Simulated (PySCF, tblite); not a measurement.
# Nitric acid (HNO3): geometry, infrared bands, NMR shifts, spin-spin couplings, electronic excitations and core binding energies, part 1 of 2

Aim: predict the infrared bands, NMR shifts, spin-spin couplings, electronic excitations and core binding energies of Nitric acid (HNO3) (`O=[N+]([O-])O`).

Programs: tblite 0.8.0 and PySCF 2.14.0, with density-fitted response routines of our own. Each step states its level of theory. These are calculated values for one molecule in the gas phase, unless marked as measured. Atoms are numbered from 0 throughout.

**Experimental background.**

From NIST CCCBDB Release 22 (SRD 101), experimental dipoles, for the gas: dipole moment 2.17 D.

The results are compared with them further down.

## 1. The starting structure

5 atoms, charge 0, multiplicity 1; geometry from: force field or distance geometry start.

Bonds of the start (Å): O0–N1 1.22, N1–O2 1.22, N1–O3 1.39, O3–H4 0.96.

## 2. Geometry optimisation with GFN2-xTB

Job settings and geometry (Å):

```
{"job": {"kind": "relax", "xc": "GFN2-xTB", "basis": "xTB"}, "charge": 0, "multiplicity": 1}
O     -0.249900     0.958900    -0.767000
N     -0.408500    -0.052200    -0.108900
O     -1.354800    -0.795800     0.094800
O      0.753800    -0.421300     0.548000
H      1.268100     0.313300     0.215900
```

Command:

```
> OMP_NUM_THREADS=1 python probes_run.py task.json out
```

The driver reads the jobs from task.json and runs them one after another.

The program printed:

```text
step      E/eV     max force
  0    -421.56512    3.390
  1    -421.69730    2.940
  2    -421.75998    1.663
  3    -421.80503    0.853
  4    -421.84165    0.804
  5    -421.87109    0.730
  6    -421.88553    0.422
  7    -421.89543    0.254
  8    -421.89979    0.204
  9    -421.90132    0.087
 10    -421.90147    0.018
 11    -421.90149    0.011
 12    -421.90149    0.004
```

Along the way:

| step | energy from step 0 (eV) | largest force (eV/Å) |
| --- | --- | --- |
| 0 | 0.0000 | 3.3896 |
| 1 | -0.1322 | 2.9397 |
| 2 | -0.1949 | 1.6634 |
| 3 | -0.2399 | 0.8534 |
| 4 | -0.2765 | 0.8044 |
| 5 | -0.3060 | 0.7296 |
| 6 | -0.3204 | 0.4222 |
| 7 | -0.3303 | 0.2540 |
| 8 | -0.3347 | 0.2044 |
| 9 | -0.3362 | 0.0874 |
| 10 | -0.3364 | 0.0176 |
| 11 | -0.3364 | 0.0108 |
| 12 | -0.3364 | 0.0042 |

Distances of close pairs at the start and the end, largest changes first:

| bond | before (Å) | after (Å) | change (Å) |
| --- | --- | --- | --- |
| N1–O2 | 1.221 | 1.175 | -0.046 |
| O0–N1 | 1.217 | 1.185 | -0.031 |
| O3–H4 | 0.956 | 0.973 | +0.016 |
| N1–O3 | 1.385 | 1.391 | +0.006 |

The end geometry stands in the next job.

## 3. Infrared spectrum with GFN2-xTB

Job settings and geometry (Å):

```
{"job": {"kind": "ir", "xc": "GFN2-xTB", "basis": "xTB"}, "charge": 0, "multiplicity": 1}
O     -0.391800     0.936591    -0.799570
N     -0.444350    -0.039437    -0.128933
O     -1.338909    -0.771288     0.080610
O      0.739121    -0.380304     0.517628
H      1.444560     0.257291     0.313080
```

The program printed:

```text
mode    cm-1     km/mol
  1     478.7    174.38
  2     558.4     13.32
  3     670.0      0.29
  4     759.0    113.49
  5     867.9    405.68
  6    1135.2    106.20
  7    1340.2    374.54
  8    1860.5    665.28
  9    3430.3     69.61
```

Which atoms move in the most intense modes:

| cm⁻¹ | km/mol | atoms |
| --- | --- | --- |
| 479 | 174.4 | H4 90 % |
| 558 | 13.3 | O3 25 %, O2 24 %, O0 22 %, H4 18 % |
| 759 | 113.5 | N1 77 % |
| 868 | 405.7 | N1 47 %, O3 23 %, O2 15 %, O0 14 % |
| 1135 | 106.2 | H4 75 %, O3 17 % |
| 1340 | 374.5 | O0 37 %, O2 33 %, N1 29 % |
| 1860 | 665.3 | N1 67 %, O2 18 %, O0 14 % |
| 3430 | 69.6 | H4 94 % |

## 4. Relaxing the molecule at PBE0-D3(BJ)/def2-SVP

Job settings and geometry (Å):

```
{"job": {"xc": "PBE0", "basis": "def2-SVP", "d3": "d3bj", "grid": 1, "kind": "geom"}, "charge": 0, "multiplicity": 1}
O     -0.391800     0.936591    -0.799570
N     -0.444350    -0.039437    -0.128933
O     -1.338909    -0.771288     0.080610
O      0.739121    -0.380304     0.517628
H      1.444560     0.257291     0.313080
```

The program printed:

```text
step   0  E = -280.38636433  max force = 0.025443
step   1  E = -280.38639488  max force = 0.021777
step   2  E = -280.38721677  max force = 0.016190
step   3  E = -280.38838170  max force = 0.006944
step   4  E = -280.38762044  max force = 0.016714
step   5  E = -280.38842829  max force = 0.006240
step   6  E = -280.38864369  max force = 0.000915
step   7  E = -280.38870920  max force = 0.000633
step   8  E = -280.38871877  max force = 0.000403
step   9  E = -280.38871989  max force = 0.000202
optimisation converged
```

Run time: 5.9 s. Hardware: 1 thread, shared host.

Along the way: (the energy doesn't fall at every step)

| step | energy from step 0 (eV) | largest force component (eV/Å) |
| --- | --- | --- |
| 0 | 0.0000 | 1.3083 |
| 1 | -0.0008 | 1.1198 |
| 2 | -0.0232 | 0.8325 |
| 3 | -0.0549 | 0.3571 |
| 4 | -0.0342 | 0.8595 |
| 5 | -0.0562 | 0.3209 |
| 6 | -0.0620 | 0.0471 |
| 7 | -0.0638 | 0.0326 |
| 8 | -0.0641 | 0.0207 |
| 9 | -0.0641 | 0.0104 |

Distances of close pairs at the start and the end, largest changes first:

| bond | before (Å) | after (Å) | change (Å) |
| --- | --- | --- | --- |
| O0–N1 | 1.185 | 1.200 | +0.015 |
| N1–O3 | 1.391 | 1.378 | -0.013 |
| N1–O2 | 1.175 | 1.186 | +0.012 |
| O3–H4 | 0.973 | 0.972 | -0.001 |

The end geometry stands in the next job.

| at the end point | value |
| --- | --- |
| point group (found at 0.08 Å tolerance) | Cs |
| rotational constants (GHz, main isotopes) | 13.312, 12.467, 6.438 |
| dipole moment (D) | 2.46 |

## 5. Nuclear shieldings: PBE0/pcSseg-1

Job settings and geometry (Å):

```
{"job": {"kind": "nmr", "xc": "PBE0", "basis": "pcSseg-1"}, "charge": 0, "multiplicity": 1}
O     -0.320124     1.171498    -0.401916
N     -0.368702     0.129189     0.191447
O     -1.167451    -0.266480     0.974258
O      0.656656    -0.753419    -0.068423
H      1.207714    -0.280749    -0.714645
```

Level: GIAO PBE0/pcSseg-1 NMR shielding, non-relativistic, gas phase.

The program printed:

```text
coarse grid: 4944 points
cycle   1  E = -280.2366070089  dE =  1.179e+00  |g| = 1.288e+00  |ddm| = 2.181e+00
cycle   2  E = -279.6638622320  dE =  5.727e-01  |g| = 2.343e+00  |ddm| = 1.616e+00
cycle   3  E = -280.5168944672  dE = -8.530e-01  |g| = 2.023e-01  |ddm| = 1.071e+00
cycle   4  E = -280.5173952400  dE = -5.008e-04  |g| = 1.911e-01  |ddm| = 2.096e-01
cycle   5  E = -280.5236237372  dE = -6.228e-03  |g| = 4.584e-02  |ddm| = 1.230e-01
cycle   6  E = -280.5239768592  dE = -3.531e-04  |g| = 1.378e-02  |ddm| = 3.206e-02
cycle   7  E = -280.5240109192  dE = -3.406e-05  |g| = 2.159e-03  |ddm| = 8.707e-03
cycle   8  E = -280.5240117770  dE = -8.578e-07  |g| = 2.643e-04  |ddm| = 1.475e-03
final grid: 49992 points
cycle   9  E = -280.5763950503  dE = -1.510e-06  |g| = 1.203e-02  |ddm| = 1.193e-02
cycle  10  E = -280.5763527315  dE =  4.232e-05  |g| = 2.020e-02  |ddm| = 1.375e-02
cycle  11  E = -280.5764169091  dE = -6.418e-05  |g| = 1.595e-03  |ddm| = 9.123e-03
cycle  12  E = -280.5764173199  dE = -4.109e-07  |g| = 4.838e-04  |ddm| = 1.052e-03
cycle  13  E = -280.5764173582  dE = -3.830e-08  |g| = 1.340e-04  |ddm| = 3.298e-04
cycle  14  E = -280.5764173602  dE = -1.962e-09  |g| = 9.051e-05  |ddm| = 1.238e-04
cycle  15  E = -280.5764173617  dE = -1.513e-09  |g| = 8.813e-06  |ddm| = 5.354e-05
cycle  16  E = -280.5764173617  dE = -1.523e-11  |g| = 1.191e-06  |ddm| = 7.349e-06
converged SCF energy = -280.5764173617

GIAO shielding tensors (ppm)
atom      isotropic    diamagn.    paramagn.     s11        s22        s33       span
  0 O     -167.706     398.555    -566.261   -308.583   -269.617     75.083    383.667
  1 N      -88.971     301.852    -390.823   -257.915     -8.016     -0.983    256.933
  2 O     -169.216     395.445    -564.660   -376.460   -285.434    154.247    530.706
  3 O      -35.425     390.287    -425.711   -294.481    -96.317    284.523    579.004
  4 H       22.403      29.969      -7.566     17.996     22.526     26.688      8.692
```

Run time: 1.8 s. Hardware: 1 thread, shared host.

Shifts follow as δ = σ(reference) − σ, with reference shieldings (ppm) from runs at the same level and on the same kind of geometry: ¹H TMS 31.27, ¹⁵N NH3 265.7, ¹⁷O H2O 334.6. The references are single molecules in the gas phase, so shifts against H2O, NH3, PH3, H3PO4 or CFCl3 are not on the usual liquid scales and can be off by tens of ppm. Atoms listed in one row are averaged.

| atoms | environment | σ (ppm) | δ (ppm) |
| --- | --- | --- | --- |
| H4 | hydrogen on a N–OH oxygen | 22.40 | 8.86 |
| O0, O2 | oxygen bonded to N | -168.5 | 503.0 |
| O3 | N–OH oxygen | -35.4 | 370.0 |
| N1 | nitro nitrogen | -89.0 | 354.6 |

Charges from the same density, by scheme (e):

| atoms | Mulliken | IAO | Hirshfeld | ESP fit |
| --- | --- | --- | --- | --- |
| O0, O2 | -0.30 | -0.35 | -0.18 | -0.39 |
| N1 | 0.57 | 0.73 | 0.31 | 0.83 |
| O3 | -0.24 | -0.41 | -0.14 | -0.48 |

Mayer bond orders: O0–N1 1.63, N1–O2 1.70, N1–O3 0.97.

## 6. Indirect couplings: B3LYP/pcJ-1

Job settings and geometry (Å):

```
{"job": {"kind": "j", "xc": "B3LYP", "basis": "pcJ-1"}, "charge": 0, "multiplicity": 1}
O     -0.320124     1.171498    -0.401916
N     -0.368702     0.129189     0.191447
O     -1.167451    -0.266480     0.974258
O      0.656656    -0.753419    -0.068423
H      1.207714    -0.280749    -0.714645
```

Method: B3LYP/pcJ-1 indirect spin-spin coupling, non-relativistic, gas phase.

The program printed:

```text
coarse grid: 4944 points
cycle   1  E = -280.5199845047  dE =  1.173e+00  |g| = 1.365e+00  |ddm| = 2.127e+00
cycle   2  E = -279.7823558338  dE =  7.376e-01  |g| = 2.628e+00  |ddm| = 1.713e+00
cycle   3  E = -280.8211872435  dE = -1.039e+00  |g| = 2.578e-01  |ddm| = 1.155e+00
cycle   4  E = -280.8206883498  dE =  4.989e-04  |g| = 2.570e-01  |ddm| = 2.630e-01
cycle   5  E = -280.8316327654  dE = -1.094e-02  |g| = 6.570e-02  |ddm| = 1.604e-01
cycle   6  E = -280.8323382357  dE = -7.055e-04  |g| = 1.985e-02  |ddm| = 4.377e-02
cycle   7  E = -280.8324063473  dE = -6.811e-05  |g| = 3.037e-03  |ddm| = 1.220e-02
cycle   8  E = -280.8324079451  dE = -1.598e-06  |g| = 3.126e-04  |ddm| = 1.903e-03
final grid: 49992 points
cycle   9  E = -280.8902079038  dE = -1.162e-04  |g| = 6.054e-03  |ddm| = 7.406e-03
cycle  10  E = -280.8901950668  dE =  1.284e-05  |g| = 1.044e-02  |ddm| = 6.984e-03
cycle  11  E = -280.8902121623  dE = -1.710e-05  |g| = 1.148e-03  |ddm| = 5.316e-03
cycle  12  E = -280.8902122723  dE = -1.101e-07  |g| = 8.338e-04  |ddm| = 9.630e-04
cycle  13  E = -280.8902123863  dE = -1.140e-07  |g| = 1.837e-04  |ddm| = 4.794e-04
cycle  14  E = -280.8902123916  dE = -5.304e-09  |g| = 6.000e-05  |ddm| = 1.253e-04
cycle  15  E = -280.8902123922  dE = -6.229e-10  |g| = 1.172e-05  |ddm| = 3.669e-05
converged SCF energy = -280.8902123922

Indirect spin-spin couplings (Hz)
  i      j    bonds     total        FC       PSO       DSO        SD
  0 O    1 N    1    -46.191   -38.112    -8.218     0.066     0.074
  0 O    2 O    2     -4.373    -0.880   -10.318    -0.068     6.893
  0 O    3 O    2    -11.806    -2.796    -9.515    -0.039     0.544
  0 O    4 H    3      3.412     0.752     2.079    -0.074     0.654
  1 N    2 O    1    -43.356   -36.275    -7.929     0.064     0.784
  1 N    3 O    1    -32.126   -30.026    -2.674     0.075     0.499
  1 N    4 H    2      1.395     0.561     0.627     0.050     0.157
  2 O    3 O    2     -2.874     4.148    -7.616    -0.031     0.625
  2 O    4 H    3      0.043    -2.549     1.483     0.626     0.483
  3 O    4 H    1    -65.551   -58.445    -6.918    -0.325     0.138
```

Run time: 3 s. Hardware: 1 thread, shared host.

A choice of the couplings up to four bonds, sorted by the number of bonds, with means over like pairs; isotopes 1H, 15N, 17O:

| pair | bonds | J (Hz) | Fermi contact (Hz) |
| --- | --- | --- | --- |
| O3–H4 | 1 | -65.6 | -58.4 |
| O0–N1 | 1 | -44.8 | -37.2 |
| N1–O3 | 1 | -32.1 | -30.0 |
| O0–O3 | 2 | -7.3 | 0.7 |
| O0–O2 | 2 | -4.4 | -0.9 |
| N1–H4 | 2 | 1.4 | 0.6 |
| O0–H4 | 3 | 1.7 | -0.9 |

Quadrupole couplings from the field gradients of the same density:

| atom | isotope | eQq/h (MHz) | η |
| --- | --- | --- | --- |
| O3 | 17O | -13.6 | 0.73 |
| O2 | 17O | 13.4 | 0.68 |
| O0 | 17O | 12.8 | 0.85 |
| N1 | 14N | 1.220 | 0.42 |

Joined with the shifts from before (PBE0/pcSseg-1, unscaled), the couplings predict the line list below for 500 MHz.

¹H NMR δ 8.86 (br s, 1H).

## 7. Excited states and response: CAM-B3LYP/def2-SVPD

Job settings and geometry (Å):

```
{"job": {"kind": "uv", "xc": "CAM-B3LYP", "basis": "def2-SVPD", "ip": true}, "charge": 0, "multiplicity": 1}
O     -0.320124     1.171498    -0.401916
N     -0.368702     0.129189     0.191447
O     -1.167451    -0.266480     0.974258
O      0.656656    -0.753419    -0.068423
H      1.207714    -0.280749    -0.714645
```

Method: TDDFT CAM-B3LYP/def2-SVPD, vertical, gas phase, core orbitals frozen in the response.

The program printed:

```text
coarse grid: 4944 points
cycle   1  E = -280.2257801925  dE =  1.178e+00  |g| = 1.333e+00  |ddm| = 2.619e+00
cycle   2  E = -279.8573160425  dE =  3.685e-01  |g| = 2.072e+00  |ddm| = 2.393e+00
cycle   3  E = -280.5460263345  dE = -6.887e-01  |g| = 1.312e-01  |ddm| = 1.510e+00
cycle   4  E = -280.5466677535  dE = -6.414e-04  |g| = 1.174e-01  |ddm| = 1.543e-01
cycle   5  E = -280.5490994316  dE = -2.432e-03  |g| = 1.910e-02  |ddm| = 8.703e-02
cycle   6  E = -280.5491499226  dE = -5.049e-05  |g| = 1.090e-02  |ddm| = 1.978e-02
cycle   7  E = -280.5491730023  dE = -2.308e-05  |g| = 1.769e-03  |ddm| = 8.030e-03
cycle   8  E = -280.5491741676  dE = -1.165e-06  |g| = 5.927e-04  |ddm| = 3.138e-03
final grid: 49992 points
cycle   9  E = -280.6072245824  dE = -1.051e-05  |g| = 2.756e-03  |ddm| = 2.049e-02
cycle  10  E = -280.6072229404  dE =  1.642e-06  |g| = 4.321e-03  |ddm| = 4.929e-03
cycle  11  E = -280.6072260342  dE = -3.094e-06  |g| = 1.422e-04  |ddm| = 2.859e-03
cycle  12  E = -280.6072260398  dE = -5.589e-09  |g| = 1.603e-04  |ddm| = 2.729e-04
cycle  13  E = -280.6072260448  dE = -5.040e-09  |g| = 2.510e-05  |ddm| = 1.204e-04
cycle  14  E = -280.6072260451  dE = -2.798e-10  |g| = 1.051e-05  |ddm| = 4.598e-05
converged SCF energy = -280.6072260451

Static polarisability (au): isotropic 25.122, principal 16.227 27.333 31.806

Singlet excitations
state   eV       nm        f      main configurations
  1   4.8974    253.2   0.00001   H->L 0.99
  2   5.9926    206.9   0.00020   H-2->L 0.99
  3   7.4711    166.0   0.16387   H-1->L 0.78, H-3->L 0.10
  4   7.6928    161.2   0.07459   H-3->L 0.83, H-1->L 0.10
  5   8.6131    143.9   0.01872   H->L+1 0.84
  6   9.0409    137.1   0.00015   H-1->L+1 0.85
  7   9.4200    131.6   0.01147   H-3->L+1 0.90
  8   9.6031    129.1   0.06092   H-2->L+1 0.43, H->L+2 0.36, H->L+4 0.10
  9   9.8425    126.0   0.00012   H-4->L 0.97
 10   9.9214    125.0   0.12442   H-2->L+1 0.48, H->L+2 0.22, H->L+4 0.15

Triplet excitations (Tamm-Dancoff, eV): 4.3023 4.3836 5.5532 6.4585
Vertical ionisation energy (delta-SCF) = 12.7546 eV
Vertical electron affinity (delta-SCF) = -0.1353 eV
```

Run time: 14 s. Hardware: 1 thread, shared host.

The orbitals next to the gap, with their largest atomic shares:

| orbital | eV | atoms |
| --- | --- | --- |
| HOMO−3 | -12.76 | O3 72 %, N1 9 %, O2 8 % |
| HOMO−2 | -12.25 | O2 40 %, O0 29 %, O3 20 % |
| HOMO−1 | -11.71 | O0 45 %, O2 41 %, N1 14 % |
| HOMO | -11.24 | O0 47 %, O2 39 %, O3 8 % |
| LUMO | -1.08 | N1 38 %, O2 28 %, O0 26 % |
| LUMO+1 | 0.70 | O3 44 %, H4 26 %, O0 15 % |
| LUMO+2 | 2.53 | O3 30 %, O0 28 %, O2 24 % |

With each of the 10 states as a Gaussian band of 0.4 eV half-width at 1/e, the curve within the window shown has maxima at 164 nm (ε 9,000), 144 nm (ε 790), 126 nm (ε 6,700) L/(mol cm). Beyond the last state computed it falls off for lack of states. The curve at chosen wavelengths:

nm, ε (L/mol/cm) and a bar:
```
      121       3107 ############
      128       6063 #######################
      134       1748 #######
      141        720 ###
      148        743 ###
      154       2452 #########
      161       7986 ##############################
      168       7755 #############################
      174       3352 #############
      181        576 ##
      188         51 
      194          7 
      201          7 
      208          8 
      215          6 
      221          3 
      228          1 
      235          0 
      241          0 
      248          0 
      255          0 
      261          0 
      268          0 
      275          0 
      281          0 
      288          0
```

Ground-state properties from the same run:

| property | computed | measured |
| --- | --- | --- |
| dipole moment (D) | 2.47 | 2.17 |
| polarisability (Å³) | 3.72 | – |
| HOMO–LUMO gap (eV) | 10.15 | – |
| −ε(HOMO) (eV) | 11.24 | – |

Measured: gas; NIST CCCBDB Release 22 (SRD 101), experimental dipoles.

## 8. Nuclear shieldings: CAM-B3LYP/pcSseg-2

Job settings and geometry (Å):

```
{"job": {"kind": "nmr", "xc": "CAM-B3LYP", "basis": "pcSseg-2", "pop": false}, "charge": 0, "multiplicity": 1}
O     -0.320124     1.171498    -0.401916
N     -0.368702     0.129189     0.191447
O     -1.167451    -0.266480     0.974258
O      0.656656    -0.753419    -0.068423
H      1.207714    -0.280749    -0.714645
```

Level: GIAO CAM-B3LYP/pcSseg-2 NMR shielding, non-relativistic, gas phase.

The program printed:

```text
coarse grid: 4944 points
cycle   1  E = -280.5992489817  dE =  1.190e+00  |g| = 1.390e+00  |ddm| = 1.690e+00
cycle   2  E = -280.1944020161  dE =  4.048e-01  |g| = 2.233e+00  |ddm| = 1.381e+00
cycle   3  E = -280.9250307331  dE = -7.306e-01  |g| = 1.460e-01  |ddm| = 8.640e-01
cycle   4  E = -280.9256646832  dE = -6.340e-04  |g| = 1.293e-01  |ddm| = 1.001e-01
cycle   5  E = -280.9283697659  dE = -2.705e-03  |g| = 2.179e-02  |ddm| = 5.640e-02
cycle   6  E = -280.9284350847  dE = -6.532e-05  |g| = 1.148e-02  |ddm| = 1.411e-02
cycle   7  E = -280.9284581726  dE = -2.309e-05  |g| = 2.509e-03  |ddm| = 5.535e-03
cycle   8  E = -280.9284599489  dE = -1.776e-06  |g| = 7.232e-04  |ddm| = 2.237e-03
final grid: 49992 points
cycle   9  E = -280.9233076332  dE = -1.843e-05  |g| = 3.021e-03  |ddm| = 1.008e-02
cycle  10  E = -280.9233060897  dE =  1.543e-06  |g| = 4.436e-03  |ddm| = 2.830e-03
cycle  11  E = -280.9233092122  dE = -3.122e-06  |g| = 3.093e-04  |ddm| = 1.772e-03
cycle  12  E = -280.9233092332  dE = -2.102e-08  |g| = 1.512e-04  |ddm| = 2.572e-04
cycle  13  E = -280.9233092384  dE = -5.174e-09  |g| = 4.648e-05  |ddm| = 1.079e-04
cycle  14  E = -280.9233092388  dE = -4.404e-10  |g| = 3.516e-05  |ddm| = 4.073e-05
cycle  15  E = -280.9233092391  dE = -2.721e-10  |g| = 1.006e-05  |ddm| = 2.482e-05
converged SCF energy = -280.9233092391

GIAO shielding tensors (ppm)
atom      isotropic    diamagn.    paramagn.     s11        s22        s33       span
  0 O     -173.641     396.954    -570.595   -319.856   -267.744     66.677    386.533
  1 N     -111.163     303.703    -414.866   -290.265    -25.315    -17.910    272.355
  2 O     -183.810     393.234    -577.045   -383.513   -305.381    137.463    520.976
  3 O      -37.676     388.392    -426.068   -296.416   -108.611    291.999    588.414
  4 H       21.927      30.449      -8.521     18.191     21.952     25.640      7.449
```

Wall time 5.1 s (1 thread, shared host).

This run: δ O0 508.5, O3 367.4, N1 373.0, H4 9.41 ppm (means over like atoms).

(Continued in part 2 of 2.)
